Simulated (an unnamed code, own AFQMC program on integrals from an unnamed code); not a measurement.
# AlHO (singlet): AFQMC on the coupled-cluster ladder at distance Al1–O2 = 1.301 Å, cc-pVDZ, part 2 of 2

unnamed code, Gaussian basis, and an in-house AFQMC program on its integrals; all values are calculated; cc-pVDZ, frozen cores.

## (10) Phaseless AFQMC, CISD trial on RHF

It reads the integrals that the CCSD(T) run on this determinant wrote.

The run is started by

```console
> afqmc ham --method phaseless --trial cisd --walkers 100 --populations 1 --least-time 40 --time-step 0.005 --steps-per-block 50 --equilibration-blocks 28 --max-blocks 300 --target-error 0.00038 --factor-cut 1e-05 --seed 7780 --release-times 0.24,0.51,0.99,1.62,2.4 --release-step 0.03 --release-every 4 --taylor-order 6
```

The log of the run:

```text
orbitals 31  electrons 5 5  factors 229 of 354
reference energy -317.18190166 Eh
CCSD correlation -0.25221004 Eh in 11 cycles, weight of the determinant in the CISD state 0.9014
energy of the start -317.434112 Eh
 block  time / (1/Eh)  mean weight  energy / Eh
     1     0.250  1.0016  -317.431584
     2     0.500  1.0006  -317.432947
     3     0.750  1.0009  -317.434145
     4     1.000  1.0011  -317.433660
     5     1.250  0.9988  -317.438287
     6     1.500  1.0014  -317.439954
     7     1.750  1.0006  -317.442478
     8     2.000  1.0007  -317.444968
     9     2.250  1.0003  -317.442962
    10     2.500  0.9986  -317.443923
    17     4.250  0.9993  -317.451695
    25     6.250  0.9992  -317.445795
    33     8.250  1.0019  -317.439768
    41    10.250  1.0001  -317.435721
    49    12.250  1.0011  -317.443135
    57    14.250  1.0018  -317.443439
    65    16.250  0.9973  -317.510604
    73    18.250  0.9985  -317.438029
    81    20.250  1.0000  -317.436505
    89    22.250  1.0008  -317.442980
    97    24.250  1.0014  -317.446090
   105    26.250  0.9997  -317.434796
   113    28.250  1.0010  -317.437427
   121    30.250  1.0011  -317.438384
   129    32.250  0.9986  -317.455881
   137    34.250  0.9996  -317.440322
   145    36.250  0.9965  -317.434439
   153    38.250  0.9978  -317.440218
   161    40.250  0.9966  -317.455903
   169    42.250  1.0016  -317.436636
   177    44.250  0.9988  -317.436647
   185    46.250  0.9995  -317.438389
   193    48.250  1.0004  -317.438377
   201    50.250  1.0024  -317.444350
   209    52.250  1.0006  -317.442469
   217    54.250  1.0023  -317.439093
   225    56.250  1.0004  -317.436182
   233    58.250  1.0001  -317.436598
   241    60.250  1.0010  -317.442130
   249    62.250  1.0012  -317.440967
   257    64.250  0.9995  -317.438830
   265    66.250  1.0015  -317.443071
   273    68.250  1.0004  -317.433985
   281    70.250  1.0010  -317.439976
   289    72.250  1.0024  -317.438406
   297    74.250  0.9980  -317.433795
   305    76.250  0.9992  -317.437106
   313    78.250  1.0021  -317.450485
   321    80.250  1.0006  -317.444190
blocks merged  error / Eh  count
     1  0.000395  300
     2  0.000452  150
     4  0.000475  75
     8  0.000484  37
    16  0.000589  18
    32  0.000426  9
released: time / (1/Eh)  energy / Eh  error  mean overlap
  0.24  -317.442165  0.000589  1.0059
  0.51  -317.442455  0.000469  1.0099
  0.99  -317.443445  0.000494  0.9926
  1.62  -317.442472  0.000518  1.0103
  2.40  -317.443296  0.000802  1.0111
energy -317.442397 +/- 0.000589 Eh
```

Energy -8638.0477 ± 0.0160 eV. Caveats: constraint bias not in the error; error above the target.

## (11) Phaseless AFQMC, single-determinant trial on RHF

It reads the integrals that the CCSD(T) run on this determinant wrote.

The run is started by

```console
> afqmc ham --method phaseless --trial hf --walkers 200 --populations 1 --least-time 40 --time-step 0.005 --steps-per-block 20 --equilibration-blocks 112 --max-blocks 600 --target-error 0.00114 --factor-cut 1e-05 --seed 4480 --taylor-order 6
```

The log of the run:

```text
orbitals 31  electrons 5 5  factors 229 of 354
reference energy -317.18190166 Eh
CCSD correlation -0.25221004 Eh in 11 cycles, weight of the determinant in the CISD state 0.9014
energy of the start -317.181902 Eh
 block  time / (1/Eh)  mean weight  energy / Eh
     1     0.100  1.0021  -317.260073
     2     0.200  1.0019  -317.303706
     3     0.300  1.0037  -317.341013
     4     0.400  1.0004  -317.371925
     5     0.500  1.0024  -317.372889
     6     0.600  1.0016  -317.394034
     7     0.700  1.0020  -317.406904
     8     0.800  1.0000  -317.408022
     9     0.900  0.9994  -317.403740
    10     1.000  0.9995  -317.399084
    18     1.800  1.0012  -317.446825
    35     3.500  1.0025  -317.456715
    52     5.200  1.0023  -317.428532
    69     6.900  0.9978  -317.458333
    86     8.600  1.0000  -317.435060
   103    10.300  1.0000  -317.452145
   120    12.000  1.0011  -317.476757
   137    13.700  1.0001  -317.467135
   154    15.400  0.9987  -317.420317
   171    17.100  1.0011  -317.408967
   188    18.800  0.9999  -317.445139
   205    20.500  1.0015  -317.455039
   222    22.200  1.0000  -317.423022
   239    23.900  1.0014  -317.444352
   256    25.600  1.0017  -317.440966
   273    27.300  0.9986  -317.451973
   290    29.000  1.0003  -317.435414
   307    30.700  1.0009  -317.478420
   324    32.400  0.9996  -317.480484
   341    34.100  0.9997  -317.450212
   358    35.800  0.9982  -317.467066
   375    37.500  0.9979  -317.441188
   392    39.200  0.9994  -317.441627
   409    40.900  1.0014  -317.429655
   426    42.600  1.0008  -317.465755
   443    44.300  1.0013  -317.444252
   460    46.000  0.9992  -317.434808
   477    47.700  1.0007  -317.441091
   494    49.400  0.9994  -317.470827
   511    51.100  1.0026  -317.470390
   528    52.800  1.0001  -317.429156
   545    54.500  0.9985  -317.449048
   562    56.200  1.0008  -317.469378
   579    57.900  1.0021  -317.505166
   596    59.600  1.0006  -317.438407
   613    61.300  1.0011  -317.444793
   630    63.000  1.0012  -317.428886
   647    64.700  1.0010  -317.427254
   664    66.400  1.0006  -317.449319
   681    68.100  1.0001  -317.391556
   698    69.800  1.0003  -317.440545
blocks merged  error / Eh  count
     1  0.001002  600
     2  0.001319  300
     4  0.001714  150
     8  0.002160  75
    16  0.002669  37
    32  0.003268  18
    64  0.003803  9
energy -317.445793 +/- 0.003268 Eh
```

Energy -8638.1401 ± 0.0889 eV. Caveats: constraint bias not in the error; error above the target.

## (12) Free-projection AFQMC, CISD trial on RHF

It reads the integrals that the CCSD(T) run on this determinant wrote.

The run is started by

```console
> afqmc ham --method free --trial cisd --walkers 100 --time-step 0.03 --max-blocks 80 --target-error 0.00038 --factor-cut 1e-05 --seed 5008 --times 0,0.21,0.42,0.81,1.2,1.8,2.4,3 --taylor-order 8
```

The log of the run:

```text
orbitals 31  electrons 5 5  factors 229 of 354
reference energy -317.18190166 Eh
CCSD correlation -0.25221004 Eh in 11 cycles, weight of the determinant in the CISD state 0.9014
repeat  energy at the last time / Eh  error
    10  -317.441487  0.002045
    20  -317.441907  0.001294
    30  -317.442007  0.001016
    40  -317.442189  0.000841
    50  -317.441922  0.000733
    60  -317.442078  0.000692
    70  -317.442077  0.000629
    80  -317.441890  0.000591
time / (1/Eh)  energy / Eh  error  mean overlap
  0.00  -317.434081  0.000400  1.1083
  0.21  -317.437935  0.000295  1.1084
  0.42  -317.439659  0.000288  1.1110
  0.81  -317.440724  0.000336  1.1097
  1.20  -317.441288  0.000333  1.1116
  1.80  -317.441799  0.000416  1.1062
  2.40  -317.442564  0.000489  1.1034
  3.00  -317.441890  0.000591  1.1112
energy -317.441890 +/- 0.000591 Eh
```

Energy -8638.0339 ± 0.0161 eV. Caveats: remainder of the start not in the error; error above the target.

## (13) Phaseless AFQMC, single-determinant trial on RHF (settings varied)

It reads the integrals that the CCSD(T) run on this determinant wrote.

The run is started by

```console
> afqmc ham --method phaseless --trial hf --walkers 160 --populations 1 --least-time 40 --time-step 0.01 --steps-per-block 10 --equilibration-blocks 30 --max-blocks 400 --target-error 0.00076 --factor-cut 0.03 --seed 396 --taylor-order 8
```

The log of the run:

```text
orbitals 31  electrons 5 5  factors 75 of 354
reference energy -317.18190166 Eh
CCSD correlation -0.25180469 Eh in 11 cycles, weight of the determinant in the CISD state 0.9015
energy of the start -317.181902 Eh
 block  time / (1/Eh)  mean weight  energy / Eh
     1     0.100  1.0043  -317.259240
     2     0.200  1.0056  -317.300461
     3     0.300  1.0048  -317.330869
     4     0.400  1.0036  -317.357362
     5     0.500  1.0033  -317.389414
     6     0.600  1.0078  -317.384266
     7     0.700  1.0056  -317.413570
     8     0.800  1.0032  -317.416516
     9     0.900  1.0023  -317.412682
    10     1.000  1.0066  -317.414349
    11     1.100  1.0022  -317.428527
    21     2.100  0.9954  -317.467416
    31     3.100  1.0026  -317.460430
    41     4.100  1.0012  -317.421653
    51     5.100  1.0027  -317.485687
    61     6.100  1.0013  -317.409679
    71     7.100  0.9942  -317.443112
    81     8.100  0.9981  -317.463752
    91     9.100  0.9985  -317.420925
   101    10.100  0.9991  -317.451957
   111    11.100  1.0013  -317.442038
   121    12.100  0.9965  -317.458455
   131    13.100  1.0014  -317.448463
   141    14.100  1.0005  -317.464196
   151    15.100  1.0009  -317.438153
   161    16.100  1.0002  -317.422212
   171    17.100  0.9999  -317.398786
   181    18.100  1.0024  -317.450827
   191    19.100  0.9964  -317.453384
   201    20.100  1.0043  -317.482593
   211    21.100  1.0002  -317.433187
   221    22.100  0.9959  -317.447074
   231    23.100  1.0003  -317.443598
   241    24.100  0.9983  -317.486589
   251    25.100  1.0015  -317.453744
   261    26.100  1.0010  -317.444451
   271    27.100  1.0017  -317.419019
   281    28.100  1.0021  -317.445467
   291    29.100  1.0009  -317.423084
   301    30.100  0.9975  -317.411249
   311    31.100  1.0053  -317.453524
   321    32.100  0.9998  -317.415357
   331    33.100  0.9972  -317.438734
   341    34.100  0.9968  -317.411216
   351    35.100  0.9995  -317.423660
   361    36.100  1.0007  -317.439639
   371    37.100  0.9994  -317.409461
   381    38.100  0.9973  -317.417476
   391    39.100  1.0001  -317.428470
   401    40.100  0.9965  -317.412693
   411    41.100  0.9988  -317.463245
   421    42.100  1.0007  -317.449888
blocks merged  error / Eh  count
     1  0.001255  400
     2  0.001640  200
     4  0.002093  100
     8  0.002423  50
    16  0.003073  25
    32  0.003715  12
energy -317.442485 +/- 0.003073 Eh
```

Energy -8638.0501 ± 0.0836 eV. The run doesn't count as converged. Caveats: constraint bias not in the error; error not settled; error above the target. The error still grows with block length (0.0659 to 0.1011 eV), so the bar may be too small.

## (14) UHF

in.yaml reads:

```yaml
crystal:
  periodic: [false, false, false]
  atoms:
    - {symbol: Al, position_ang: [0.000000, 0.000000, -0.089112]}
    - {symbol: O, position_ang: [0.000000, 0.000000, -1.390112]}
    - {symbol: H, position_ang: [0.000000, 0.000000, 1.479223]}
basis:
  gaussian: {orbitals: cc-pVDZ}
magnetization: {spin_polarized: true, initial_magnetization: 0}
hamiltonian: {xc: hf}
output: {orbitals: {seedname: orbitals}}
```

The run is started by

```console
> dft run in.yaml --threads 1 --pin off --events-out ev --progress --plain --max-ram 1382MiB
```

The log of the run:

```text
Functional definition: HF
  name "HF"
  cite "Fock, Z. Phys. 61, 126 (1930) doi:10.1007/BF01340294"
  parent pbe
  exchange = exact_x
  correlation = 0
354 factors; integrals over basis functions are off by at most 1.0e-3 eV
mean field evaluation 1: about -8624.4966 eV, gradient 3.9e1 eV
mean field evaluation 2: about -8624.5023 eV, gradient 3.9e1 eV
mean field evaluation 4: about -8630.9042 eV, gradient 2.2e0 eV
mean field evaluation 8: about -8630.9592 eV, gradient 9.5e-4 eV
mean field evaluation 16: about -8627.3099 eV, gradient 8.3e0 eV
mean field -8630.95923642 eV, -317.1819016643 hartree, gradient 1.1e-5 eV, S^2 0.000000; 0 other end points of the search recorded, 0 dependent functions left out
reference -8630.95923642 eV, -317.1819016643 hartree; 11, 11 occupied and 26, 26 virtual orbitals, 354 factors
Total energy: -8630.95923642 eV, -317.1819016643 hartree
```

It took 0.18 s on 1 thread of Intel Xeon 6975P-C (Granite Rapids), shared host.

From the report: ⟨S²⟩ of the determinant 0.000 (pure singlet: 0.00).

## (15) AFQMC on the ladder

On the RHF determinant, counted from CCSDT(Q) (a yardstick, not exact):

| level | energy (eV) | from CCSDT(Q) (meV) | statistical error (meV) |
| --- | --- | --- | --- |
| HF | -8630.9592 | +7100.1 |  |
| MP2 | -8637.5899 | +469.5 |  |
| CCSD | -8637.8222 | +237.1 |  |
| CCSD(T) | -8638.0115 | +47.9 |  |
| CCSDT(Q) | -8638.0594 | 0.0 |  |
| Phaseless AFQMC, CISD trial, step 0.005, 100 walkers | -8638.0477 | +11.7 | 16.0 |
| Phaseless AFQMC, single-determinant trial, step 0.005, 200 walkers | -8638.1401 | -80.7 | 88.9 |
| Free-projection AFQMC, CISD trial, step 0.03, 100 walkers | -8638.0339 | +25.5 | 16.1 |

The functionals' totals stand on their own zeros and serve differences with other points: PBE -8649.323 eV; r2SCAN -8653.494 eV; PBE0 -8649.869 eV; B3LYP -8655.931 eV; wB97M-V -8654.334 eV; B2PLYP -8650.405 eV.

## (16) What came out

The summary covers parts 1 to 2.

```
                                                      quantity             value
                                  CCSD(T) on RHF from CCSDT(Q)         +47.9 meV
              Phaseless AFQMC, CISD trial on RHF from CCSDT(Q)  +11.7 ± 16.0 meV
Phaseless AFQMC, single-determinant trial on RHF from CCSDT(Q)  -80.7 ± 88.9 meV
        Free-projection AFQMC, CISD trial on RHF from CCSDT(Q)  +25.5 ± 16.1 meV
```

In words: On RHF the phaseless walk with the CISD trial lies +11.7 meV from CCSDT(Q), within three error bars. Free projection has no constraint; at the last time it gives +25.5 ± 16.1 meV. Error bars are statistical and leave out the constraint, the time step and what remains of the start.
